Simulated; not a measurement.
# H2ClO (doublet): one geometry, many settings at distance Cl1–H2 along a hydrogen transfer = 1.189 Å

What do other methods and options give for H2ClO (doublet) at this geometry, and how long do they take?

Method: the settings change from run to run; program: unnamed code, Gaussian basis.

10 further runs of the same task are left out: 2 for a mislabelled method, 2 for a known fault of the program, 4 that didn't finish, 2 set aside as unsound or not needed.

### Step 1. The geometry

The geometry derives from fragments relaxed apart (PBE0/def2-TZVP) and kept rigid, so it is no stationary point. A hydrogen atom is moved between rigid fragments.

4 atoms, charge 0, spin multiplicity 2.

Atoms are counted from 1 here; the program's logs count them from 0.

Bond lengths: Cl1–H2 1.189 Å, O3–H4 0.973 Å.

### Step 2. BCCD on UHF/def2-mTZVP

in.yaml reads:

```yaml
crystal:
  periodic: [false, false, false]
  atoms:
    - {symbol: Cl, position_ang: [-0.837001, 0.017719, 0.000000]}
    - {symbol: H, position_ang: [0.351999, 0.017719, 0.000000]}
    - {symbol: O, position_ang: [1.708999, 0.017719, 0.000000]}
    - {symbol: H, position_ang: [1.960858, -0.922231, 0.000000]}
basis:
  gaussian: {orbitals: def2-mTZVP}
magnetization: {spin_polarized: true, initial_magnetization: 1}
correlation: {method: bccd, electrons: outside_noble_gas}
accuracy: high
scf: {omitted_lower_state_checks: [cluster_reference]}
```

Started as:

```bash
$ dft run in.yaml --threads 1 --pin off --events-out ev --progress --plain --max-ram 2393MiB
```

Output, cut to the lines that bear on the results:

```text
Functional definition: HF
  name "HF"
  cite "Fock, Z. Phys. 61, 126 (1930) doi:10.1007/BF01340294"
  parent pbe
[...]
875 factors; integrals over basis functions are off by at most 3.9e-9 eV
[...]
mean field -14570.76914218 eV, -535.4658895529 hartree, gradient 2.9e-8 eV, S^2 0.762260; 7 other end points of the search recorded, 0 dependent functions left out
6 core orbitals not correlated: weight in the atoms' cores, before any rotation towards them, 1.000 or more for the frozen orbitals, at most 0.000 for the correlated occupied ones
reference -14570.76914218 eV, -535.4658895529 hartree; 8, 7 occupied and 38, 39 virtual orbitals, 875 factors
second order -8.57658201 eV of doubles, -0.00000000 eV of singles
cycle   1  -9.08856929 eV  change   -5.1e-1 eV  update   6.0e-2
[...]
cycle  25  -9.32140908 eV  change   2.2e-10 eV  update   1.9e-9
Total energy: -14580.09055125 eV, -535.8084450182 hartree
Checks for a lower state left out: cluster_reference
```

Run time: 4.5 s. Hardware: 1 thread of Arm Neoverse V2, shared host.

From the report: ⟨S²⟩ of the determinant 0.762 (pure doublet: 0.75); correlation -9.3214 eV; largest double amplitude 0.04.

### Step 3. CASSCF(1,10)/cc-pVDZ

in.yaml reads:

```yaml
crystal:
  periodic: [false, false, false]
  atoms:
    - {symbol: Cl, position_ang: [-0.837001, 0.017719, 0.000000]}
    - {symbol: H, position_ang: [0.351999, 0.017719, 0.000000]}
    - {symbol: O, position_ang: [1.708999, 0.017719, 0.000000]}
    - {symbol: H, position_ang: [1.960858, -0.922231, 0.000000]}
basis:
  gaussian: {orbitals: cc-pVDZ}
magnetization: {spin_polarized: false, initial_magnetization: 1}
correlation: {active_space: {window: {electrons: 1, orbitals: 10}}}
scf: {lower_state_search: light}
```

Same command.

Output, cut to the lines that bear on the results:

```text
Functional definition: HF
  name "HF"
  cite "Fock, Z. Phys. 61, 126 (1930) doi:10.1007/BF01340294"
  parent pbe
[...]
410 factors; integrals over basis functions are off by at most 1.5e-3 eV
[...]
mean field -14570.14087026 eV, -535.4428009857 hartree, gradient 1.0e-6 eV, S^2 0.750000; 9 other end points of the search recorded, 0 dependent functions left out
reference -14570.14087026 eV, -535.4428009857 hartree; 14, 13 occupied and 28, 29 virtual orbitals, 410 factors
state -14570.14087026 eV, -535.4428009857 hartree
Total energy: -14570.14087026 eV, -535.4428009857 hartree
```

Run time: 4.3 s. Hardware: 1 thread of Arm Neoverse V2, shared host.

From the report: 10 determinants; active occupations 1.00, 0.00, 0.00, 0.00, 0.00, 0.00, 0.00, 0.00, 0.00, 0.00. With so small a space the active step adds no correlation: the energy is the mean field's.

### Step 4. BCCD(T)/cc-pVDZ

in.yaml, as its differences from that of step 3:

```diff
@@ -10,3 +10,3 @@
 magnetization: {spin_polarized: false, initial_magnetization: 1}
-correlation: {active_space: {window: {electrons: 1, orbitals: 10}}}
-scf: {lower_state_search: light}
+hamiltonian: {xc: {name: PBE}}
+correlation: {method: bccd_t, electrons: valence, diis_vectors: 12}
```

Launched as before.

Output, cut to the lines that bear on the results:

```text
Functional definition: PBE
  name "PBE"
  cite "Perdew, Burke & Ernzerhof, Phys. Rev. Lett. 77, 3865 (1996) doi:10.1103/PhysRevLett.77.3865"
  parent pbe
[...]
410 factors; integrals over basis functions are off by at most 1.5e-3 eV
[...]
mean field -14592.04557860 eV, -536.2477841699 hartree, gradient 3.6e-6 eV, S^2 0.750000; 9 other end points of the search recorded, 0 dependent functions left out
[...]
6 core orbitals not correlated: weight in the atoms' cores, before any rotation towards them, 1.000 or more for the frozen orbitals, at most 0.000 for the correlated occupied ones
reference -14569.38863316 eV, -535.4151567822 hartree; 8, 7 occupied and 28, 29 virtual orbitals, 410 factors
second order -8.98143882 eV of doubles, -0.48247606 eV of singles
cycle   1  -9.68923141 eV  change   -2.2e-1 eV  update   6.0e-2
[...]
cycle  13  -9.92582411 eV  change   -1.3e-7 eV  update   1.1e-5
perturbative correction -0.15612361 eV, -0.0057374370 hartree
Total energy: -14579.47058088 eV, -535.7856615272 hartree
```

It took 9 s on 1 thread of Arm Neoverse V2, shared host.

From the report: correlation -10.0819 eV; largest double amplitude 0.05.

### Step 5. BCCD on ROHF/6-31G*

in.yaml, as its differences from that of step 4:

```diff
@@ -8,5 +8,7 @@
 basis:
-  gaussian: {orbitals: cc-pVDZ}
+  gaussian: {orbitals: "6-31G*"}
 magnetization: {spin_polarized: false, initial_magnetization: 1}
-hamiltonian: {xc: {name: PBE}}
-correlation: {method: bccd_t, electrons: valence, diis_vectors: 12}
+correlation: {method: bccd, electrons: outside_noble_gas}
+accuracy: high
+scf: {lower_state_search: light}
+output: {forces: true}
```

The command is unchanged.

Output, cut to the lines that bear on the results:

```text
Functional definition: HF
  name "HF"
  cite "Fock, Z. Phys. 61, 126 (1930) doi:10.1007/BF01340294"
  parent pbe
[...]
660 factors; integrals over basis functions are off by at most 4.1e-9 eV
[...]
mean field -14568.98288971 eV, -535.4002459855 hartree, gradient 2.3e-8 eV, S^2 0.750000; 8 other end points of the search recorded, 0 dependent functions left out
[...]
determinant -14568.98288971 eV, -535.4002459855 hartree, with singles and doubles -14577.38679459 eV, -535.7090837934 hartree
determinant -14568.97499388 eV, -535.3999558192 hartree, with singles and doubles -14577.54775105 eV, -535.7149988344 hartree
determinant -14568.98288971 eV, -535.4002459855 hartree, with singles and doubles -14577.38826645 eV, -535.7091378833 hartree
determinant -14568.97499388 eV, -535.3999558192 hartree, with singles and doubles -14577.54869115 eV, -535.7150333824 hartree
6 core orbitals not correlated: weight in the atoms' cores, before any rotation towards them, 1.000 or more for the frozen orbitals, at most 0.000 for the correlated occupied ones
reference -14568.97499388 eV, -535.3999558192 hartree; 8, 7 occupied and 24, 25 virtual orbitals, 660 factors
second order -7.66859678 eV of doubles, -0.08881021 eV of singles
cycle   1  -8.56707369 eV  change    6.6e-3 eV  update   4.9e-3
[...]
cycle  23  -8.56646717 eV  change   1.1e-10 eV  update  6.3e-10
[...]
Total energy: -14577.54146105 eV, -535.7147676811 hartree
Atom 0 at    -0.837001     0.017719     0.000000 Å, force    -6.214605    -0.174223     0.000000 eV/Å
Atom 1 at     0.351999     0.017719     0.000000 Å, force     3.789764     0.373240    -0.000000 eV/Å
Atom 2 at     1.708999     0.017719     0.000000 Å, force     2.207356     0.362840     0.000000 eV/Å
Atom 3 at     1.960858    -0.922231     0.000000 Å, force     0.217485    -0.561858     0.000000 eV/Å
Dipole moment:     0.436506    -0.360331    -0.000000 e Å
```

Wall time 7.5 s (1 thread of Arm Neoverse V2, shared host).

From the report: correlation -8.5665 eV; largest double amplitude 0.04.

### Step 6. The runs in one table

Where basis and cores are those of an earlier UCCSDT(Q)/cc-pVDZ run (-14579.5889 eV), and the state is the same kind, the miss against it is given.

| level | correlated | functions | energy (eV) | from UCCSDT(Q) (meV) | time |
| --- | --- | --- | --- | --- | --- |
| BCCD on UHF/def2-mTZVP | outside noble gas | 52 | -14580.0906 |  | 4.5 s |
| CASSCF(1,10)/cc-pVDZ |  | 42 | -14570.1409 | 9448.0 | 4.3 s |
| BCCD(T)/cc-pVDZ (on PBE orbitals) | valence | 42 | -14579.4706 | 118.3 | 9 s |
| BCCD on ROHF/6-31G* | outside noble gas | 38 | -14577.5415 |  | 7.5 s |

### Step 7. Results

```
quantity                                   value
    runs                                       4
quickest             CASSCF(1,10)/cc-pVDZ, 4.3 s
 slowest  BCCD(T)/cc-pVDZ (on PBE orbitals), 9 s
```

**Reading.** Total energies in different bases, with other cores or another treatment of relativity can't be set against each other. BCCD(T)/cc-pVDZ (on PBE orbitals) took 2 times as long as CASSCF(1,10)/cc-pVDZ; the jobs differ in more than the method. Hartree-Fock, CASSCF and CASCI lack dynamic correlation by design. Cores frozen from Kohn-Sham orbitals shift the total energy.
